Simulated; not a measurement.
# C5H7N: a spread of methods and bases, part 2 of 2

Gaussian basis; the settings change from run to run.

### Step 7. B3LYP5/aug-cc-pVDZ

Set apart from the defaults: atoms shaken by 0.15 Å.

Contents of in.yaml:

```yaml
crystal:
  periodic: [false, false, false]
  atoms:
    - {symbol: C, position_ang: [-0.197538, -0.988786, 1.709201]}
    - {symbol: N, position_ang: [-0.048965, 0.016696, 0.288498]}
    - {symbol: C, position_ang: [0.303441, -0.841234, -0.709346]}
    - {symbol: C, position_ang: [0.586344, -0.096990, -1.888903]}
    - {symbol: C, position_ang: [-0.045353, 1.174226, -1.375218]}
    - {symbol: C, position_ang: [-0.289955, 1.197840, 0.084088]}
    - {symbol: H, position_ang: [0.664472, -0.944432, 2.375516]}
    - {symbol: H, position_ang: [-0.469634, -2.113414, 1.632703]}
    - {symbol: H, position_ang: [-0.999519, -0.306132, 2.301064]}
    - {symbol: H, position_ang: [0.817691, -1.840377, -0.503110]}
    - {symbol: H, position_ang: [1.015929, -0.272829, -2.849424]}
    - {symbol: H, position_ang: [-0.379124, 2.289716, -1.599077]}
    - {symbol: H, position_ang: [-0.564588, 1.866132, 0.756584]}
basis:
  gaussian: {orbitals: aug-cc-pVDZ}
hamiltonian: {xc: {name: B3LYP5}}
output: {forces: true}
```

On the command line:

```sh
dft run in.yaml --threads 4 --pin off --events-out ev --progress --plain --max-ram 10444MiB
```

The log of the run, shortened:

```text
Functional definition: B3LYP5
  name "B3LYP5"
  cite "Stephens, Devlin, Chabalowski & Frisch, J. Phys. Chem. 98, 11623 (1994) doi:10.1021/j100096a001"
  cite "Becke, Phys. Rev. A 38, 3098 (1988) doi:10.1103/PhysRevA.38.3098"
  cite "Lee, Yang & Parr, Phys. Rev. B 37, 785 (1988) doi:10.1103/PhysRevB.37.785"
  cite "Vosko, Wilk & Nusair, Can. J. Phys. 58, 1200 (1980) doi:10.1139/p80-159"
[...]
2011 factors; integrals over basis functions are off by at most 8.1e-4 eV
[...]
mean field -6780.60554184 eV, -249.1826576033 hartree, gradient 6.1e-5 eV, S^2 0.000000; 0 other end points of the search recorded, 0 dependent functions left out
[...]
reference -6780.60590727 eV, -249.1826710325 hartree; 22, 22 occupied and 179, 179 virtual orbitals, 2011 factors
Total energy: -6780.60590727 eV, -249.1826710325 hartree
[...]
Atom 3 at     0.586344    -0.096990    -1.888903 Å, force    -3.706570     3.488121     3.854157 eV/Å
Atom 4 at    -0.045353     1.174226    -1.375218 Å, force    -0.007121     4.756724     0.200394 eV/Å
Atom 5 at    -0.289955     1.197840     0.084088 Å, force     0.646349     1.481595    -7.994125 eV/Å
Atom 6 at     0.664472    -0.944432     2.375516 Å, force     0.709888     0.323365    -0.483645 eV/Å
Atom 7 at    -0.469634    -2.113414     1.632703 Å, force     0.002915     2.107853    -0.837956 eV/Å
Atom 8 at    -0.999519    -0.306132     2.301064 Å, force     1.311274    -2.064404    -1.185708 eV/Å
Atom 9 at     0.817691    -1.840377    -0.503110 Å, force    -1.180812     1.337894     0.136632 eV/Å
Atom 10 at     1.015929    -0.272829    -2.849424 Å, force    -0.035748    -0.392279    -0.548503 eV/Å
Atom 11 at    -0.379124     2.289716    -1.599077 Å, force     1.307690    -2.265998    -1.557889 eV/Å
Atom 12 at    -0.564588     1.866132     0.756584 Å, force    -1.495203     3.382183     2.792461 eV/Å
Dipole moment:     0.015121    -0.226638     0.561292 e Å
```

Wall time 4.7 s (4 threads of Arm Neoverse V2, shared host); peak memory 0.67 GiB.

Largest force 15.717 eV/Å, dipole 2.91 D.

### Step 8. revPBE/def2-TZVPD

Options: charge +1, multiplicity 2, atoms shaken by 0.03 Å.

Contents of in.yaml:

```yaml
crystal:
  periodic: [false, false, false]
  atoms:
    - {symbol: C, position_ang: [-0.196357, -0.786785, 1.642796]}
    - {symbol: N, position_ang: [-0.033890, -0.148520, 0.384506]}
    - {symbol: C, position_ang: [0.472028, -0.761015, -0.717914]}
    - {symbol: C, position_ang: [0.498766, 0.144225, -1.778969]}
    - {symbol: C, position_ang: [0.014176, 1.313253, -1.246442]}
    - {symbol: C, position_ang: [-0.401042, 1.113969, 0.074067]}
    - {symbol: H, position_ang: [0.684474, -0.652707, 2.283073]}
    - {symbol: H, position_ang: [-0.499386, -1.848281, 1.565014]}
    - {symbol: H, position_ang: [-1.073425, -0.251175, 2.208259]}
    - {symbol: H, position_ang: [0.639312, -1.890834, -0.701591]}
    - {symbol: H, position_ang: [0.799910, -0.067399, -2.746809]}
    - {symbol: H, position_ang: [-0.051745, 2.291361, -1.767566]}
    - {symbol: H, position_ang: [-0.775416, 1.804968, 0.758219]}
basis:
  gaussian: {orbitals: def2-TZVPD}
total_charge: 1
magnetization: {spin_polarized: true, initial_magnetization: 1}
hamiltonian: {xc: {name: revPBE}}
output: {forces: true}
```

The command is unchanged.

The log of the run, shortened:

```text
Functional definition: revPBE
  name "revPBE"
  cite "Zhang & Yang, Phys. Rev. Lett. 80, 890 (1998) doi:10.1103/PhysRevLett.80.890"
  cite "Perdew, Burke & Ernzerhof, Phys. Rev. Lett. 77, 3865 (1996) doi:10.1103/PhysRevLett.77.3865"
[...]
1406 factors; their error is unknown
[...]
mean field -6780.95526863 eV, -249.1955098257 hartree, gradient 2.7e-5 eV, S^2 0.759452; 1 other end points of the search recorded, 0 dependent functions left out
[...]
reference -6780.95532400 eV, -249.1955118605 hartree; 22, 21 occupied and 263, 264 virtual orbitals, 1406 factors
Total energy: -6780.95532400 eV, -249.1955118605 hartree
Atom 0 at    -0.196357    -0.786785     1.642796 Å, force    -2.160968     0.360834     2.797184 eV/Å
Atom 1 at    -0.033890    -0.148520     0.384506 Å, force    -0.486658    -0.328792     0.565285 eV/Å
[...]
Atom 3 at     0.498766     0.144225    -1.778969 Å, force    -0.374427     0.965616     0.955597 eV/Å
Atom 4 at     0.014176     1.313253    -1.246442 Å, force     0.026593     2.220420    -2.763301 eV/Å
Atom 5 at    -0.401042     1.113969     0.074067 Å, force     1.288339    -1.205629    -0.245041 eV/Å
Atom 6 at     0.684474    -0.652707     2.283073 Å, force     0.171801    -0.228889    -0.072538 eV/Å
Atom 7 at    -0.499386    -1.848281     1.565014 Å, force     0.310658     0.290566    -0.155322 eV/Å
Atom 8 at    -1.073425    -0.251175     2.208259 Å, force     1.371248    -0.902435    -0.870713 eV/Å
Atom 9 at     0.639312    -1.890834    -0.701591 Å, force     0.052562     1.568302    -0.012139 eV/Å
Atom 10 at     0.799910    -0.067399    -2.746809 Å, force     0.699791    -0.261245    -1.894542 eV/Å
Atom 11 at    -0.051745     2.291361    -1.767566 Å, force    -0.098508    -0.642957     0.246320 eV/Å
Atom 12 at    -0.775416     1.804968     0.758219 Å, force    -0.822250     1.025592     1.286090 eV/Å
Dipole moment:    -0.042476    -0.035334     0.101102 e Å
```

Wall time 13 s (4 threads of Arm Neoverse V2, shared host); peak memory 1 GiB.

Largest force 3.553 eV/Å, ⟨S²⟩ 0.759.

### Step 9. wPBEh/aug-pcseg-2

Options: charge -1, multiplicity 2.

Contents of in.yaml:

```yaml
crystal:
  periodic: [false, false, false]
  atoms:
    - {symbol: C, position_ang: [-0.253077, -0.788940, 1.668209]}
    - {symbol: N, position_ang: [-0.099237, -0.191761, 0.369186]}
    - {symbol: C, position_ang: [0.418064, -0.813368, -0.728841]}
    - {symbol: C, position_ang: [0.493592, 0.102346, -1.748077]}
    - {symbol: C, position_ang: [0.006345, 1.329874, -1.241481]}
    - {symbol: C, position_ang: [-0.347297, 1.114652, 0.066835]}
    - {symbol: H, position_ang: [0.652475, -0.680213, 2.272221]}
    - {symbol: H, position_ang: [-0.476491, -1.850688, 1.560349]}
    - {symbol: H, position_ang: [-1.083217, -0.316220, 2.193793]}
    - {symbol: H, position_ang: [0.687044, -1.857479, -0.695540]}
    - {symbol: H, position_ang: [0.847602, -0.093719, -2.747971]}
    - {symbol: H, position_ang: [-0.087585, 2.262280, -1.775659]}
    - {symbol: H, position_ang: [-0.758199, 1.783226, 0.806966]}
basis:
  gaussian: {orbitals: aug-pcseg-2}
total_charge: -1
magnetization: {spin_polarized: true, initial_magnetization: 1}
hamiltonian: {xc: {name: wPBEh}}
```

Launched as before.

The log of the run, shortened:

```text
Functional definition: wPBEh
  name "wPBEh"
  cite "Heyd, Scuseria & Ernzerhof, J. Chem. Phys. 118, 8207 (2003) doi:10.1063/1.1564060"
  cite "Krukau, Vydrov, Izmaylov & Scuseria, J. Chem. Phys. 125, 224106 (2006) doi:10.1063/1.2404663"
  cite "Heyd & Scuseria, J. Chem. Phys. 120, 7274 (2004) doi:10.1063/1.1668634"
  cite "Ernzerhof & Perdew, J. Chem. Phys. 109, 3313 (1998) doi:10.1063/1.476928"
  cite "Perdew, Burke & Ernzerhof, Phys. Rev. Lett. 77, 3865 (1996) doi:10.1103/PhysRevLett.77.3865"
  parent pbe
[...]
1623 factors; their error is unknown
202 factors; integrals over basis functions are off by at most 1.8e-6 eV
[...]
a density is far from that of the atoms, so the factors are made again for it
2668 factors; integrals over basis functions are off by at most 1.1e-3 eV
202 factors; integrals over basis functions are off by at most 1.8e-6 eV
mean field -6783.41402897 eV, -249.2858676014 hartree, gradient 8.1e-6 eV, S^2 0.750034; 0 other end points of the search recorded, 1 dependent functions left out
reference -6783.41408279 eV, -249.2858695792 hartree; 23, 22 occupied and 413, 414 virtual orbitals, 2668 factors
Total energy: -6783.41408279 eV, -249.2858695792 hartree
```

Run time: 4 min. Hardware: 4 threads of Arm Neoverse V2, shared host; peak memory 3.8 GiB.

⟨S²⟩ 0.750.

### Step 10. HSE06/cc-pVTZ-DK

Options: D3(BJ) with three-body dispersion.

in.yaml, as its differences from that of step 9:

```diff
@@ -17,5 +17,4 @@
 basis:
-  gaussian: {orbitals: aug-pcseg-2}
-total_charge: -1
-magnetization: {spin_polarized: true, initial_magnetization: 1}
-hamiltonian: {xc: {name: wPBEh}}
+  gaussian: {orbitals: cc-pVTZ-DK}
+hamiltonian: {xc: {name: HSE06}, dispersion: d3bjatm}
+output: {forces: true}
```

Launched as before.

The log of the run, shortened:

```text
Functional definition: HSE06
  name "HSE06"
  cite "Heyd, Scuseria & Ernzerhof, J. Chem. Phys. 118, 8207 (2003) doi:10.1063/1.1564060"
  cite "Krukau, Vydrov, Izmaylov & Scuseria, J. Chem. Phys. 125, 224106 (2006) doi:10.1063/1.2404663"
  cite "Heyd & Scuseria, J. Chem. Phys. 120, 7274 (2004) doi:10.1063/1.1668634"
  cite "Ernzerhof & Perdew, J. Chem. Phys. 109, 3313 (1998) doi:10.1063/1.476928"
  cite "Perdew, Burke & Ernzerhof, Phys. Rev. Lett. 77, 3865 (1996) doi:10.1103/PhysRevLett.77.3865"
  parent pbe
[...]
  # The whole range is PBE's own exchange, as in plane waves. The composition of these papers is wPBEh.
[...]
1468 factors; their error is unknown
120 factors; integrals over basis functions are off by at most 3.0e-7 eV
[...]
Atom 3 at     0.493592     0.102346    -1.748077 Å, force     0.012034    -0.008752    -0.033851 eV/Å
Atom 4 at     0.006345     1.329874    -1.241481 Å, force    -0.004890     0.032536    -0.016942 eV/Å
Atom 5 at    -0.347297     1.114652     0.066835 Å, force    -0.022749     0.064703     0.023011 eV/Å
Atom 6 at     0.652475    -0.680213     2.272221 Å, force    -0.017753    -0.004103    -0.007003 eV/Å
Atom 7 at    -0.476491    -1.850688     1.560349 Å, force     0.004165     0.019131     0.003271 eV/Å
Atom 8 at    -1.083217    -0.316220     2.193793 Å, force     0.015370    -0.009314    -0.008487 eV/Å
Atom 9 at     0.687044    -1.857479    -0.695540 Å, force    -0.006887     0.022484     0.002637 eV/Å
Atom 10 at     0.847602    -0.093719    -2.747971 Å, force    -0.006987     0.003622     0.020490 eV/Å
Atom 11 at    -0.087585     2.262280    -1.775659 Å, force     0.001826    -0.018741     0.011237 eV/Å
Atom 12 at    -0.758199     1.783226     0.806966 Å, force     0.008876    -0.017092    -0.013712 eV/Å
Dipole moment:    -0.065197    -0.190206     0.398237 e Å
```

Run time: 5.5 s. Hardware: 4 threads of Arm Neoverse V2, shared host; peak memory 0.94 GiB.

Largest force 0.072 eV/Å, dipole 2.14 D.

### Step 11. The runs in one table

```
                level  charge  multiplicity              geometry  functions  energy (eV)    time
      RPBE/def2-mTZVP       0             1               relaxed        135    -6790.938  0.95 s
r2SCAN50/ANO-RCC-VTZP      -1             2               relaxed        278    -6787.874    59 s
     r2SCAN/6-31++G**       0             1               relaxed        156    -6785.035     3 s
    B97M-V/def2-TZVPP       0             1  shaken, point charge        284    -6787.965    47 s
          PBE/cc-pVDZ       0             1               relaxed        119    -6780.189   1.2 s
   B3LYP5/aug-cc-pVDZ       0             1                shaken        201    -6780.606   4.7 s
    revPBE/def2-TZVPD       1             2                shaken        285    -6780.955    13 s
    wPBEh/aug-pcseg-2      -1             2               relaxed        437    -6783.414   4 min
     HSE06/cc-pVTZ-DK       0             1               relaxed        278    -6785.516   5.5 s
```

### Step 12. What came out

The summary covers parts 1 to 2.

| quantity | value |
| --- | --- |
| runs | 9 |
| quickest | RPBE/def2-mTZVP, 0.95 s |
| slowest | wPBEh/aug-pcseg-2, 4 min |
| spread of total energies, same state and geometry | 10.7 eV |
| dipole, same state and geometry | 2.14 to 2.20 D |

What this shows: Run time spans a factor of 254, from RPBE/def2-mTZVP to wPBEh/aug-pcseg-2. The jobs differ in tasks and options as well as level. The totals spread over 11 eV; they can't be compared across methods or bases. At the PBE0-D4/def2-TZVP geometry and in the same state, runs without warnings or point charges leave forces up to 0.81 eV/Å (RPBE/def2-mTZVP), against 15.7 eV/Å where the atoms were moved. At that geometry and state the dipole changes by 3 % between the lowest and highest value.
